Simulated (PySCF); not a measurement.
PySCF input (M06-2X/6-311+G**):

```python
from pyscf import gto, dft

mol = gto.M(
    atom='''
    C     0.04738600   -0.73399500   -0.76077700
    S    -0.05175900   -0.05642200    0.82248600
    C    -0.02223300    0.71256600   -0.86933800
    H     0.77601300   -1.44171800   -1.12765100
    H     0.86305100    1.29896600   -1.09971000
    H    -0.96183100    1.17407000   -1.15172400
    ''',
    basis='6-311+g**',
    charge=0,
    spin=1,
    verbose=4,
)

mf = dft.UKS(mol, xc='m062x')
mf.grids.level = 4
mf.conv_tol = 1e-9
mf.max_cycle = 100
mf.max_memory = 1500
mf.kernel()
if not mf.converged:
    mf = mf.newton()
    mf.kernel(mf.make_rdm1())
mo, _, stable, _ = mf.stability(return_status=True)
if not stable:
    mf.kernel(mf.make_rdm1(mo, mf.mo_occ))
    stable = mf.stability(return_status=True)[2]
mf.dip_moment()
```

Output:

```
PySCF version 2.14.0

[INPUT] verbose = 4
[INPUT] num. atoms = 6
[INPUT] num. electrons = 31
[INPUT] charge = 0
[INPUT] spin (= nelec alpha-beta = 2S) = 1
[INPUT] symmetry False subgroup None
[INPUT] Mole.unit = angstrom
[INPUT] Symbol           X                Y                Z      unit          X                Y                Z       unit  Magmom
[INPUT]  1 C      0.047386000000  -0.733995000000  -0.760777000000 AA    0.089546562139  -1.387049526800  -1.437660171868 Bohr   0.0
[INPUT]  2 S     -0.051759000000  -0.056422000000   0.822486000000 AA   -0.097810334481  -0.106622127400   1.554273281289 Bohr   0.0
[INPUT]  3 C     -0.022233000000   0.712566000000  -0.869338000000 AA   -0.042014280927   1.346554585677  -1.642810729677 Bohr   0.0
[INPUT]  4 H      0.776013000000  -1.441718000000  -1.127651000000 AA    1.466452039102  -2.724452168856  -2.130951554092 Bohr   0.0
[INPUT]  5 H      0.863051000000   1.298966000000  -1.099710000000 AA    1.630930021532   2.454689985122  -2.078150716445 Bohr   0.0
[INPUT]  6 H     -0.961831000000   1.174070000000  -1.151724000000 AA   -1.817597168117   2.218670751068  -2.176442931089 Bohr   0.0

nuclear repulsion = 93.6832964459258
number of shells = 46
number of NR pGTOs = 143
number of NR cGTOs = 92
basis = 6-311+g**
ecp = {}

******** <class 'pyscf.dft.uks.UKS'> ********
method = UKS
initial guess = minao
damping factor = 0
level_shift factor = 0
DIIS = <class 'pyscf.scf.diis.CDIIS'>
diis_start_cycle = 1
diis_space = 8
diis_damp = 0
SCF conv_tol = 1e-09
SCF conv_tol_grad = None
SCF max_cycles = 100
direct_scf = True
direct_scf_tol = 1e-13
number electrons alpha = 16  beta = 15
XC library pyscf.dft.libxc version 7.1.2
    S. Lehtola, C. Steigemann, M. J. T. Oliveira, and M. A. L. Marques,  SoftwareX 7, 1–5 (2018)
XC functionals = m062x
    Y. Zhao and D. G. Truhlar,  Theor. Chem. Acc. 120, 215 (2008)
    Y. Zhao and D. G. Truhlar,  Theor. Chem. Acc. 120, 215 (2008)
radial grids:
    Treutler-Ahlrichs [JCP 102, 346 (1995); DOI:10.1063/1.469408] (M4) radial grids

becke partition: Becke, JCP 88, 2547 (1988); DOI:10.1063/1.454033
pruning grids: <function nwchem_prune>
grids dens level: 4
symmetrized grids: False
atomic radii adjust function: <function treutler_atomic_radii_adjust>
small_rho_cutoff = 0
Set gradient conv threshold to 3.16228e-05
tot grids = 133032
init E= -476.520855608059
  alpha nocc = 16  HOMO = -0.162634045824881  LUMO = -0.0362019919249091
  beta  nocc = 15  HOMO = -0.306377108697845  LUMO = -0.162634045824881

WARN: HOMO -0.162634045824881 >= LUMO -0.162634045824881

cycle= 1 E= -476.072094866866  delta_E= 0.449  |g|= 0.139  |ddm|= 1.58
  alpha nocc = 16  HOMO = -0.244886620960408  LUMO = 0.00595959900497602
  beta  nocc = 15  HOMO = -0.311188862336142  LUMO = -0.056320406563995
  HOMO = -0.24488662096  LUMO = -0.056320406564  gap/eV = 5.13115
cycle= 2 E= -476.079119042082  delta_E= -0.00702  |g|= 0.108  |ddm|= 0.501
  alpha nocc = 16  HOMO = -0.247224105240815  LUMO = 0.0114779736056187
  beta  nocc = 15  HOMO = -0.318041406987891  LUMO = -0.0470444744625289
  HOMO = -0.247224105241  LUMO = -0.0470444744625  gap/eV = 5.44717
cycle= 3 E= -476.085089120935  delta_E= -0.00597  |g|= 0.0502  |ddm|= 0.195
  alpha nocc = 16  HOMO = -0.253336208552433  LUMO = 0.011144190014096
  beta  nocc = 15  HOMO = -0.31651567582411  LUMO = -0.0478272101423906
  HOMO = -0.253336208552  LUMO = -0.0478272101424  gap/eV = 5.59218
cycle= 4 E= -476.086540499298  delta_E= -0.00145  |g|= 0.00961  |ddm|= 0.0739
  alpha nocc = 16  HOMO = -0.252940176719607  LUMO = 0.0115621176204435
  beta  nocc = 15  HOMO = -0.315221849011913  LUMO = -0.0428051380842892
  HOMO = -0.25294017672  LUMO = -0.0428051380843  gap/eV = 5.71807
cycle= 5 E= -476.086746154074  delta_E= -0.000206  |g|= 0.00699  |ddm|= 0.032
  alpha nocc = 16  HOMO = -0.254240781102208  LUMO = 0.0117833919033214
  beta  nocc = 15  HOMO = -0.315199924668207  LUMO = -0.042169739841327
  HOMO = -0.254240781102  LUMO = -0.0421697398413  gap/eV = 5.77075
cycle= 6 E= -476.086820888296  delta_E= -7.47e-05  |g|= 0.00317  |ddm|= 0.0218
  alpha nocc = 16  HOMO = -0.254539801367864  LUMO = 0.0116984758293698
  beta  nocc = 15  HOMO = -0.315215164786669  LUMO = -0.0407612370191925
  HOMO = -0.254539801368  LUMO = -0.0407612370192  gap/eV = 5.81721
cycle= 7 E= -476.086857437507  delta_E= -3.65e-05  |g|= 0.00138  |ddm|= 0.0186
  alpha nocc = 16  HOMO = -0.25459398235684  LUMO = 0.0117597298933672
  beta  nocc = 15  HOMO = -0.315164642795431  LUMO = -0.0404791253254472
  HOMO = -0.254593982357  LUMO = -0.0404791253254  gap/eV = 5.82636
cycle= 8 E= -476.086862426869  delta_E= -4.99e-06  |g|= 0.000452  |ddm|= 0.00727
  alpha nocc = 16  HOMO = -0.254624782010084  LUMO = 0.0117479123808131
  beta  nocc = 15  HOMO = -0.315225079300537  LUMO = -0.0404624798729169
  HOMO = -0.25462478201  LUMO = -0.0404624798729  gap/eV = 5.82765
cycle= 9 E= -476.086863069658  delta_E= -6.43e-07  |g|= 0.000141  |ddm|= 0.00339
  alpha nocc = 16  HOMO = -0.254598073162583  LUMO = 0.0117563724370837
  beta  nocc = 15  HOMO = -0.315203680458408  LUMO = -0.0404223905257697
  HOMO = -0.254598073163  LUMO = -0.0404223905258  gap/eV = 5.82802
cycle= 10 E= -476.086863123718  delta_E= -5.41e-08  |g|= 5.9e-05  |ddm|= 0.000742
  alpha nocc = 16  HOMO = -0.254609130985264  LUMO = 0.0117531568075543
  beta  nocc = 15  HOMO = -0.315221828584362  LUMO = -0.0404280662764388
  HOMO = -0.254609130985  LUMO = -0.0404280662764  gap/eV = 5.82816
cycle= 11 E= -476.086863129576  delta_E= -5.86e-09  |g|= 2.64e-05  |ddm|= 0.000203
  alpha nocc = 16  HOMO = -0.254605015946874  LUMO = 0.011755201654039
  beta  nocc = 15  HOMO = -0.315215270541242  LUMO = -0.0404215158195287
  HOMO = -0.254605015947  LUMO = -0.0404215158195  gap/eV = 5.82823
cycle= 12 E= -476.086863130999  delta_E= -1.42e-09  |g|= 9.82e-06  |ddm|= 0.000136
  alpha nocc = 16  HOMO = -0.254605633447165  LUMO = 0.0117552212763152
  beta  nocc = 15  HOMO = -0.315215825234796  LUMO = -0.0404219926264696
  HOMO = -0.254605633447  LUMO = -0.0404219926265  gap/eV = 5.82823
cycle= 13 E= -476.086863131163  delta_E= -1.64e-10  |g|= 3.33e-06  |ddm|= 5.68e-05
  alpha nocc = 16  HOMO = -0.25460597643698  LUMO = 0.0117550584724464
  beta  nocc = 15  HOMO = -0.315215810367845  LUMO = -0.0404223090153695
  HOMO = -0.254605976437  LUMO = -0.0404223090154  gap/eV = 5.82823
Extra cycle  E= -476.086863131179  delta_E= -1.67e-11  |g|= 2.75e-06  |ddm|= 1.14e-05
converged SCF energy = -476.086863131179  <S^2> = 0.75615524  2S+1 = 2.0061458
uhf_internal: lowest eigs of H = [0.2331436  0.27599647 0.35249289]
<class 'pyscf.dft.uks.UKS'> wavefunction is stable in the internal stability analysis
Dipole moment(X, Y, Z, Debye):  0.65009,  0.59129, -1.22122
```

The geometry given is a B3LYP-D3(BJ)/def2-TZVP minimum.
